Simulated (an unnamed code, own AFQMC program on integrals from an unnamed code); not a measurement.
**C₂H (doublet): quantum Monte Carlo beside coupled cluster as a free ligand, def2-TZVP**

Aim: compute C₂H (doublet) with auxiliary-field quantum Monte Carlo on the same integrals as coupled cluster, and set the energies side by side.

Program: unnamed code, Gaussian basis, and an in-house AFQMC program on its integrals; all values are calculated. Level of theory: def2-TZVP, frozen cores. These are calculated values, not measurements.

The runs, in order: PBE (unrestricted); CCSD(T) on ROHF; r2SCAN (unrestricted); PBE0 (unrestricted); B3LYP (unrestricted); CCSDT(Q) on ROHF; wB97M-V (unrestricted); B2PLYP (unrestricted); Phaseless AFQMC, CISD trial on ROHF; Phaseless AFQMC, single-determinant trial on ROHF; Free-projection AFQMC, CISD trial on ROHF; CCSD(T) on UHF; CCSDT(Q) on UHF; CCSD(T) on UHF; CCSD(T) on UHF; Phaseless AFQMC, CISD trial on UHF; Phaseless AFQMC, single-determinant trial on UHF; Free-projection AFQMC, CISD trial on UHF.

## 1. The system

The geometry is a PBE0/def2-SVP stationary point (not a proven minimum).

3 atoms, charge 0, spin multiplicity 2.

Atoms are counted from 1 here; the program's logs count them from 0.

Bond lengths: C1–C2 1.212 Å, C1–H3 1.076 Å. Angles: C2–C1–H3 180.0°.

## 2. PBE (unrestricted)

Contents of in.yaml:

```yaml
crystal:
  periodic: [false, false, false]
  atoms:
    - {symbol: C, position_ang: [-1.252344, -1.353001, -0.254538]}
    - {symbol: C, position_ang: [-0.436932, -0.471141, -0.091086]}
    - {symbol: H, position_ang: [-1.976344, -2.135928, -0.399867]}
basis:
  gaussian: {orbitals: def2-TZVP}
magnetization: {spin_polarized: true, initial_magnetization: 1}
hamiltonian: {xc: {name: PBE}}
output: {orbitals: {seedname: orbitals}}
```

Command:

```sh
dft run in.yaml --threads 2 --pin off --events-out ev --progress --plain --max-ram 11520MiB --backend cpu
```

The log of the run:

```text
Functional definition: PBE
  name "PBE"
  cite "Perdew, Burke & Ernzerhof, Phys. Rev. Lett. 77, 3865 (1996) doi:10.1103/PhysRevLett.77.3865"
  parent pbe
  parameter kappa = 0.804
  parameter beta = 0.06672455060314922
  exchange = pbe_x(kappa = kappa, mu = beta*pi^2/3)
  correlation = pbe_c(beta = beta)
404 factors; their error is unknown
mean field evaluation 1: about -2076.7848 eV, gradient 3.5e1 eV
mean field evaluation 2: about -2063.3176 eV, gradient 5.5e1 eV
mean field evaluation 4: about -2082.4034 eV, gradient 5.3e0 eV
mean field evaluation 8: about -2082.5533 eV, gradient 2.2e-1 eV
mean field evaluation 16: about -2082.5534 eV, gradient 6.3e-5 eV
mean field evaluation 32: about -2081.9865 eV, gradient 1.4e0 eV
mean field -2082.55342442 eV, -76.5324267422 hartree, gradient 1.6e-5 eV, S^2 0.772769; 5 other end points of the search recorded, 0 dependent functions left out
reference -2082.55345102 eV, -76.5324277194 hartree; 7, 6 occupied and 61, 62 virtual orbitals, 404 factors
Total energy: -2082.55345102 eV, -76.5324277194 hartree
```

Wall time 2 s (2 threads of AMD EPYC 7R13 (Zen 3), shared host); peak memory 0.72 GiB.

From the report: ⟨S²⟩ of the determinant 0.773 (pure doublet: 0.75).

## 3. CCSD(T) on ROHF

in.yaml: that of step 2 with these lines changed.

```diff
@@ -8,4 +8,3 @@
   gaussian: {orbitals: def2-TZVP}
-magnetization: {spin_polarized: true, initial_magnetization: 1}
-hamiltonian: {xc: {name: PBE}}
-output: {orbitals: {seedname: orbitals}}
+magnetization: {spin_polarized: false, initial_magnetization: 1}
+correlation: {method: ccsd_t, electrons: outside_noble_gas, hamiltonian_folder: ham}
```

Command:

```sh
dft run in.yaml --threads 2 --pin off --events-out ev --progress --plain --max-ram 34560MiB --backend cuda --devices 0, --max-vram 37GiB
```

The log of the run, cut to the lines that bear on the results:

```text
Functional definition: HF
  name "HF"
  cite "Fock, Z. Phys. 61, 126 (1930) doi:10.1007/BF01340294"
  parent pbe
[...]
442 factors; integrals over basis functions are off by at most 1.1e-3 eV
[...]
mean field -2072.49726073 eV, -76.1628695429 hartree, gradient 1.8e-6 eV, S^2 0.750000; 6 other end points of the search recorded, 0 dependent functions left out
[...]
determinant -2072.49726073 eV, -76.1628695429 hartree, with singles and doubles -2080.44543570 eV, -76.4549595854 hartree
determinant -2072.44724748 eV, -76.1610315896 hartree, with singles and doubles -2079.86146029 eV, -76.4334988849 hartree
2 core orbitals not correlated: weight in the atoms' cores, before any rotation towards them, 1.000 or more for the frozen orbitals, at most 0.000 for the correlated occupied ones
reference -2072.49726073 eV, -76.1628695429 hartree; 5, 4 occupied and 61, 62 virtual orbitals, 442 factors
second order -7.38370730 eV of doubles, -0.06480575 eV of singles
cycle   1  -7.84689575 eV  change   -4.6e-1 eV  update   1.9e-2
[...]
cycle  10  -7.86975953 eV  change   -5.9e-6 eV  update   4.3e-6
perturbative correction -0.42414760 eV, -0.0155871369 hartree
Total energy: -2080.79116787 eV, -76.4676650083 hartree
```

Run time: 3 s. Hardware: 1 × NVIDIA H100 80GB HBM3 with 2 threads of AMD EPYC 7R13 (Zen 3), shared host; peak host memory 0.8 GiB.

From the report: correlation -8.2939 eV; T1 0.029; largest double amplitude 0.08.

This run also writes the integrals to the folder ham.

## 4. r2SCAN (unrestricted)

in.yaml: that of step 3 with these lines changed.

```diff
@@ -8,3 +8,3 @@
   gaussian: {orbitals: def2-TZVP}
-magnetization: {spin_polarized: false, initial_magnetization: 1}
-correlation: {method: ccsd_t, electrons: outside_noble_gas, hamiltonian_folder: ham}
+magnetization: {spin_polarized: true, initial_magnetization: 1}
+hamiltonian: {xc: {name: r2SCAN}}
```

Command:

```sh
dft run in.yaml --threads 2 --pin off --events-out ev --progress --plain --max-ram 11520MiB --backend cpu
```

The log of the run:

```text
Functional definition: r2SCAN
  name "r2SCAN"
  cite "Furness, Kaplan, Ning, Perdew & Sun, J. Phys. Chem. Lett. 11, 8208 (2020) doi:10.1021/acs.jpclett.0c02405"
  cite "Furness, Kaplan, Ning, Perdew & Sun, J. Phys. Chem. Lett. 11, 9248 (2020) doi:10.1021/acs.jpclett.0c03077"
  parent r2scan
  parameter k0 = 0.174
  parameter k1 = 0.065
  parameter a1 = 4.9479
  exchange = r2scan_x(k0 = k0, k1 = k1, a1 = a1)
  correlation = r2scan_c
404 factors; their error is unknown
mean field evaluation 1: about -2079.4040 eV, gradient 3.2e1 eV
mean field evaluation 2: about -2069.4531 eV, gradient 4.9e1 eV
mean field evaluation 4: about -2083.9736 eV, gradient 5.0e0 eV
mean field evaluation 8: about -2084.1228 eV, gradient 1.4e-1 eV
mean field evaluation 16: about -2084.1147 eV, gradient 3.3e-3 eV
mean field evaluation 32: about -2084.0565 eV, gradient 3.0e0 eV
mean field -2084.11465693 eV, -76.5898009784 hartree, gradient 7.7e-6 eV, S^2 0.804086; 2 other end points of the search recorded, 0 dependent functions left out
reference -2084.11466594 eV, -76.5898013096 hartree; 7, 6 occupied and 61, 62 virtual orbitals, 404 factors
Total energy: -2084.11466594 eV, -76.5898013096 hartree
```

It took 0.99 s on 2 threads of AMD EPYC 7R13 (Zen 3), shared host; peak memory 0.72 GiB.

From the report: ⟨S²⟩ of the determinant 0.804 (pure doublet: 0.75).

## 5. PBE0 (unrestricted)

in.yaml: that of step 4 with these lines changed.

```diff
@@ -9,2 +9,3 @@
 magnetization: {spin_polarized: true, initial_magnetization: 1}
-hamiltonian: {xc: {name: r2SCAN}}
+hamiltonian: {xc: {name: PBE0}}
+output: {orbitals: {seedname: orbitals}}
```

Launched as before.

The log of the run:

```text
Functional definition: PBE0
  name "PBE0"
  cite "Adamo & Barone, J. Chem. Phys. 110, 6158 (1999) doi:10.1063/1.478522"
  cite "Perdew, Burke & Ernzerhof, Phys. Rev. Lett. 77, 3865 (1996) doi:10.1103/PhysRevLett.77.3865"
  parent pbe
  parameter a = 0.25
  parameter kappa = 0.804
  parameter beta = 0.06672455060314922
  exchange = (1 - a)*pbe_x(kappa = kappa, mu = beta*pi^2/3) + a*exact_x
  correlation = pbe_c(beta = beta)
404 factors; their error is unknown
mean field evaluation 1: about -2079.0529 eV, gradient 2.8e1 eV
mean field evaluation 2: about -2076.6894 eV, gradient 3.4e1 eV
mean field evaluation 4: about -2082.6183 eV, gradient 1.2e0 eV
mean field evaluation 8: about -2082.6461 eV, gradient 2.0e-1 eV
mean field evaluation 16: about -2082.6462 eV, gradient 1.4e-5 eV
mean field -2082.64624580 eV, -76.5358378648 hartree, gradient 1.4e-5 eV, S^2 0.789156; 2 other end points of the search recorded, 0 dependent functions left out
reference -2082.64626596 eV, -76.5358386059 hartree; 7, 6 occupied and 61, 62 virtual orbitals, 404 factors
Total energy: -2082.64626596 eV, -76.5358386059 hartree
```

Run time: 0.45 s. Hardware: 2 threads of AMD EPYC 7R13 (Zen 3), shared host; peak memory 0.72 GiB.

From the report: ⟨S²⟩ of the determinant 0.789 (pure doublet: 0.75).

## 6. B3LYP (unrestricted)

in.yaml: that of step 5 with these lines changed.

```diff
@@ -9,3 +9,2 @@
 magnetization: {spin_polarized: true, initial_magnetization: 1}
-hamiltonian: {xc: {name: PBE0}}
-output: {orbitals: {seedname: orbitals}}
+hamiltonian: {xc: {name: B3LYP}}
```

Launched as before.

The log of the run, cut to the lines that bear on the results:

```text
Functional definition: B3LYP
  name "B3LYP"
  cite "Stephens, Devlin, Chabalowski & Frisch, J. Phys. Chem. 98, 11623 (1994) doi:10.1021/j100096a001"
  cite "Becke, Phys. Rev. A 38, 3098 (1988) doi:10.1103/PhysRevA.38.3098"
  cite "Lee, Yang & Parr, Phys. Rev. B 37, 785 (1988) doi:10.1103/PhysRevB.37.785"
  cite "Vosko, Wilk & Nusair, Can. J. Phys. 58, 1200 (1980) doi:10.1139/p80-159"
[...]
404 factors; their error is unknown
[...]
mean field -2085.44700365 eV, -76.6387638175 hartree, gradient 1.1e-5 eV, S^2 0.773672; 4 other end points of the search recorded, 0 dependent functions left out
reference -2085.44718019 eV, -76.6387703052 hartree; 7, 6 occupied and 61, 62 virtual orbitals, 404 factors
Total energy: -2085.44718019 eV, -76.6387703052 hartree
```

It took 0.9 s on 2 threads of AMD EPYC 7R13 (Zen 3), shared host; peak memory 0.72 GiB.

From the report: ⟨S²⟩ of the determinant 0.774 (pure doublet: 0.75).

## 7. CCSDT(Q) on ROHF

in.yaml: that of step 6 with these lines changed.

```diff
@@ -8,3 +8,3 @@
   gaussian: {orbitals: def2-TZVP}
-magnetization: {spin_polarized: true, initial_magnetization: 1}
-hamiltonian: {xc: {name: B3LYP}}
+magnetization: {spin_polarized: false, initial_magnetization: 1}
+correlation: {method: ccsdt_q, electrons: outside_noble_gas}
```

Command:

```sh
dft run in.yaml --threads 2 --pin off --events-out ev --progress --plain --max-ram 34560MiB --backend cuda --devices 0, --max-vram 37GiB
```

The log of the run, cut to the lines that bear on the results:

```text
Functional definition: HF
  name "HF"
  cite "Fock, Z. Phys. 61, 126 (1930) doi:10.1007/BF01340294"
  parent pbe
[...]
820 factors; integrals over basis functions are off by at most 1.9e-7 eV
[...]
mean field -2072.49726445 eV, -76.1628696793 hartree, gradient 1.8e-6 eV, S^2 0.750000; 6 other end points of the search recorded, 0 dependent functions left out
[...]
determinant -2072.49726445 eV, -76.1628696793 hartree, with singles and doubles -2080.44544516 eV, -76.4549599330 hartree
determinant -2072.44725059 eV, -76.1610317040 hartree, with singles and doubles -2079.86147072 eV, -76.4334992681 hartree
2 core orbitals not correlated: weight in the atoms' cores, before any rotation towards them, 1.000 or more for the frozen orbitals, at most 0.000 for the correlated occupied ones
reference -2072.49726445 eV, -76.1628696793 hartree; 5, 4 occupied and 61, 62 virtual orbitals, 820 factors
second order -7.38371525 eV of doubles, -0.06480578 eV of singles
cycle   1  -7.48838191 eV  change   -3.7e-2 eV  update   9.5e-2
[...]
cycle  19  -8.30760263 eV  change    8.3e-8 eV  update   5.9e-7
perturbative correction -0.03344383 eV, -0.0012290380 hartree
Total energy: -2080.83831090 eV, -76.4693974828 hartree
```

It took 3.8 s on 1 × NVIDIA H100 80GB HBM3 with 2 threads of AMD EPYC 7R13 (Zen 3), shared host; peak host memory 0.87 GiB.

From the report: correlation -8.3410 eV; T1 0.028; largest double amplitude 0.09.

## 8. wB97M-V (unrestricted)

in.yaml: that of step 7 with these lines changed.

```diff
@@ -8,3 +8,4 @@
   gaussian: {orbitals: def2-TZVP}
-magnetization: {spin_polarized: false, initial_magnetization: 1}
-correlation: {method: ccsdt_q, electrons: outside_noble_gas}
+magnetization: {spin_polarized: true, initial_magnetization: 1}
+hamiltonian: {xc: {name: wB97M-V}}
+output: {orbitals: {seedname: orbitals}}
```

Command:

```sh
dft run in.yaml --threads 2 --pin off --events-out ev --progress --plain --max-ram 11520MiB --backend cpu
```

The log of the run, cut to the lines that bear on the results:

```text
Functional definition: wB97M-V
  name "wB97M-V"
  cite "Mardirossian & Head-Gordon, J. Chem. Phys. 144, 214110 (2016) doi:10.1063/1.4952647"
  cite "Becke, J. Chem. Phys. 107, 8554 (1997) doi:10.1063/1.475007"
  cite "Vydrov & Van Voorhis, J. Chem. Phys. 133, 244103 (2010) doi:10.1063/1.3521275"
  # Of w^i u^j: cxij and so on, Table III.
[...]
  gx(w, u) = 1 - cx + cx01*u + cx10*w
  gss(w, u) = css00 + css04*u^4 + css10*w + css20*w^2 + css43*w^4*u^3
  gos(w, u) = cos00 + cos10*w + (cos20 + cos21*u)*w^2 + (cos60 + cos61*u)*w^6
[...]
      + integral(e_c_pw_mod_opposite_spin*gos(b97_w_opposite, b97_u_opposite)) + vv10(b, c)
404 factors; their error is unknown
99 factors; integrals over basis functions are off by at most 2.2e-5 eV
[...]
mean field -2084.48254973 eV, -76.6033207896 hartree, gradient 1.7e-5 eV, S^2 0.776896; 4 other end points of the search recorded, 0 dependent functions left out
reference -2084.48257982 eV, -76.6033218954 hartree; 7, 6 occupied and 61, 62 virtual orbitals, 404 factors
Total energy: -2084.48257982 eV, -76.6033218954 hartree
```

It took 2.6 s on 2 threads of AMD EPYC 7R13 (Zen 3), shared host; peak memory 0.72 GiB.

From the report: ⟨S²⟩ of the determinant 0.777 (pure doublet: 0.75).

## 9. B2PLYP (unrestricted)

in.yaml: that of step 8 with these lines changed.

```diff
@@ -9,3 +9,3 @@
 magnetization: {spin_polarized: true, initial_magnetization: 1}
-hamiltonian: {xc: {name: wB97M-V}}
-output: {orbitals: {seedname: orbitals}}
+hamiltonian: {xc: {name: B2PLYP}}
+correlation: {electrons: outside_noble_gas}
```

Same command.

The log of the run, cut to the lines that bear on the results:

```text
Functional definition: B2PLYP
  name "B2PLYP"
  cite "Grimme, J. Chem. Phys. 124, 034108 (2006) doi:10.1063/1.2148954"
  cite "Becke, Phys. Rev. A 38, 3098 (1988) doi:10.1103/PhysRevA.38.3098"
  cite "Lee, Yang & Parr, Phys. Rev. B 37, 785 (1988) doi:10.1103/PhysRevB.37.785"
[...]
442 factors; integrals over basis functions are off by at most 1.1e-3 eV
[...]
mean field -2081.10735894 eV, -76.4792848158 hartree, gradient 6.3e-6 eV, S^2 0.818621; 2 other end points of the search recorded, 0 dependent functions left out
2 core orbitals not correlated: weight in the atoms' cores, before any rotation towards them, 1.000 or more for the frozen orbitals, at most 0.000 for the correlated occupied ones
reference -2081.10747139 eV, -76.4792889483 hartree; 5, 4 occupied and 61, 62 virtual orbitals, 442 factors
second order -9.05332715 eV of doubles, -0.00000000 eV of singles
Total energy: -2083.55186972 eV, -76.5691189301 hartree
```

Run time: 0.73 s. Hardware: 2 threads of AMD EPYC 7R13 (Zen 3), shared host; peak memory 0.83 GiB.

From the report: ⟨S²⟩ of the determinant 0.819 (pure doublet: 0.75).

## 10. Phaseless AFQMC, CISD trial on ROHF

It reads the integrals that the CCSD(T) run on this determinant wrote.

Command:

```sh
afqmc ham --method phaseless --trial cisd --walkers 3900 --populations 20 --least-time 60 --time-step 0.005 --steps-per-block 50 --equilibration-blocks 56 --max-blocks 4000 --target-error 0.00018 --factor-cut 1e-05 --start spin_pure --seed 1393 --release-times 0.24,0.51,0.99,1.62,2.4 --release-step 0.03 --release-every 3 --taylor-order 6
```

The log of the run:

```text
orbitals 66  electrons 5 4  factors 442 of 442
reference energy -76.16286954 Eh
CCSD correlation -0.28920833 Eh in 13 cycles, weight of the determinant in the CISD state 0.8695
energy of the start -76.452071 Eh
 block  time / (1/Eh)  mean weight  energy / Eh
     1     0.250  0.9998  -76.450700
     2     0.500  1.0000  -76.455342
     3     0.750  1.0002  -76.459640
     4     1.000  0.9999  -76.463013
     5     1.250  0.9999  -76.464919
     6     1.500  0.9998  -76.465962
     7     1.750  1.0000  -76.465287
     8     2.000  0.9999  -76.465787
     9     2.250  1.0003  -76.466903
    10     2.500  1.0000  -76.467291
    13     3.250  1.0001  -76.467306
    17     4.250  1.0001  -76.468076
    21     5.250  0.9997  -76.467557
    25     6.250  1.0006  -76.470501
    29     7.250  0.9998  -76.467964
    33     8.250  1.0001  -76.468877
    37     9.250  0.9999  -76.467247
    41    10.250  1.0001  -76.468646
    45    11.250  1.0000  -76.468299
    49    12.250  1.0004  -76.470950
    53    13.250  1.0002  -76.468490
    57    14.250  1.0002  -76.468884
    61    15.250  0.9998  -76.467859
    65    16.250  0.9999  -76.466379
    69    17.250  1.0000  -76.466731
    73    18.250  1.0001  -76.466919
    77    19.250  0.9998  -76.466910
    81    20.250  1.0002  -76.467973
    85    21.250  1.0003  -76.467635
    89    22.250  1.0000  -76.467878
    93    23.250  1.0003  -76.468917
    97    24.250  1.0003  -76.467043
   101    25.250  1.0002  -76.466718
   105    26.250  0.9998  -76.466966
   109    27.250  1.0002  -76.468241
   113    28.250  1.0004  -76.467024
   117    29.250  1.0000  -76.468150
   121    30.250  1.0002  -76.464217
   125    31.250  0.9999  -76.465300
   129    32.250  0.9995  -76.465493
   133    33.250  1.0001  -76.467136
   137    34.250  1.0002  -76.465599
   141    35.250  1.0000  -76.468125
   145    36.250  0.9997  -76.466415
   149    37.250  1.0003  -76.465978
   153    38.250  1.0000  -76.466142
   157    39.250  1.0004  -76.467975
   161    40.250  1.0000  -76.467602
   165    41.250  0.9999  -76.466823
   169    42.250  1.0003  -76.466459
   173    43.250  1.0000  -76.466914
   177    44.250  1.0002  -76.467710
   181    45.250  1.0002  -76.466973
   185    46.250  0.9998  -76.466261
   189    47.250  0.9997  -76.466628
   193    48.250  0.9999  -76.465610
error from the spread of 20 populations
released: time / (1/Eh)  energy / Eh  error  mean overlap
  0.24  -76.467470  0.000094  0.9967
  0.51  -76.493893  0.025837  0.9933
  0.99  -76.468411  0.000102  0.9891
  1.62  -76.469110  0.000252  0.9850
  2.40  -76.468845  0.000207  0.9883
energy -76.466757 +/- 0.000149 Eh
```

Energy -2080.7665 ± 0.0040 eV. Caveats: constraint bias not in the error.

## 11. Phaseless AFQMC, single-determinant trial on ROHF

It reads the integrals that the CCSD(T) run on this determinant wrote.

Command:

```sh
afqmc ham --method phaseless --trial hf --walkers 3900 --populations 20 --least-time 40 --time-step 0.005 --steps-per-block 20 --equilibration-blocks 224 --max-blocks 4000 --target-error 0.0009000000000000001 --factor-cut 1e-05 --start spin_pure --seed 7493 --taylor-order 6
```

The log of the run:

```text
orbitals 66  electrons 5 4  factors 442 of 442
reference energy -76.16286954 Eh
CCSD correlation -0.28920833 Eh in 13 cycles, weight of the determinant in the CISD state 0.8695
energy of the start -76.162870 Eh
 block  time / (1/Eh)  mean weight  energy / Eh
     1     0.100  1.0016  -76.238986
     2     0.200  1.0024  -76.290153
     3     0.300  1.0020  -76.327566
     4     0.400  1.0019  -76.353808
     5     0.500  1.0016  -76.373106
     6     0.600  1.0011  -76.386192
     7     0.700  1.0011  -76.398428
     8     0.800  1.0008  -76.410323
     9     0.900  1.0007  -76.421411
    10     1.000  1.0008  -76.430094
    14     1.400  1.0000  -76.440285
    27     2.700  1.0000  -76.458718
    40     4.000  1.0003  -76.480059
    53     5.300  0.9997  -76.465373
    66     6.600  0.9998  -76.463214
    79     7.900  1.0001  -76.468191
    92     9.200  1.0004  -76.470128
   105    10.500  1.0002  -76.464691
   118    11.800  0.9999  -76.465160
   131    13.100  1.0007  -76.453049
   144    14.400  0.9998  -76.462980
   157    15.700  1.0001  -76.468929
   170    17.000  1.0006  -76.457596
   183    18.300  1.0002  -76.454068
   196    19.600  0.9997  -76.466067
   209    20.900  0.9999  -76.467222
   222    22.200  0.9997  -76.457819
   235    23.500  1.0004  -76.458083
   248    24.800  1.0002  -76.453753
   261    26.100  0.9999  -76.458563
   274    27.400  0.9995  -76.457996
   287    28.700  0.9997  -76.454299
   300    30.000  0.9999  -76.464657
   313    31.300  1.0002  -76.457458
   326    32.600  1.0002  -76.460799
   339    33.900  0.9994  -76.454497
   352    35.200  0.9999  -76.462476
   365    36.500  1.0002  -76.453071
   378    37.800  0.9998  -76.449090
   391    39.100  1.0004  -76.452927
   404    40.400  0.9996  -76.463893
   417    41.700  0.9991  -76.458874
   430    43.000  0.9995  -76.455880
   443    44.300  0.9999  -76.452742
   456    45.600  0.9997  -76.461213
   469    46.900  0.9996  -76.445104
   482    48.200  0.9998  -76.468031
   495    49.500  0.9996  -76.468043
   508    50.800  0.9993  -76.452282
   521    52.100  0.9996  -76.458127
   534    53.400  1.0000  -76.453490
error from the spread of 20 populations
energy -76.458161 +/- 0.000897 Eh
```

Energy -2080.5325 ± 0.0244 eV. Caveats: constraint bias not in the error.

## 12. Free-projection AFQMC, CISD trial on ROHF

It reads the integrals that the CCSD(T) run on this determinant wrote.

Command:

```sh
afqmc ham --method free --trial cisd --walkers 3900 --time-step 0.03 --max-blocks 4000 --target-error 0.00036 --factor-cut 1e-05 --seed 4558 --times 0,0.3,0.6,1.2,1.8,2.4,3.6,4.8,6 --taylor-order 8
```

The log of the run:

```text
orbitals 66  electrons 5 4  factors 442 of 442
reference energy -76.16286954 Eh
CCSD correlation -0.28920833 Eh in 13 cycles, weight of the determinant in the CISD state 0.8695
repeat  energy at the last time / Eh  error
    10  -76.469208  0.001338
    20  -76.469614  0.000780
    30  -76.470490  0.000631
    40  -76.470326  0.000515
    50  -76.469785  0.000470
    60  -76.469619  0.000411
    70  -76.469728  0.000391
time / (1/Eh)  energy / Eh  error  mean overlap
  0.00  -76.452061  0.000037  1.1502
  0.30  -76.463200  0.000048  1.1493
  0.60  -76.466405  0.000062  1.1502
  1.20  -76.468298  0.000068  1.1550
  1.80  -76.468893  0.000093  1.1607
  2.40  -76.469379  0.000112  1.1618
  3.60  -76.469652  0.000149  1.1665
  4.80  -76.469735  0.000214  1.1750
  6.00  -76.469871  0.000370  1.1706
energy -76.469871 +/- 0.000370 Eh
```

Energy -2080.8512 ± 0.0101 eV. Caveats: remainder of the start not in the error.

(Part 1 of 2 ends here.)
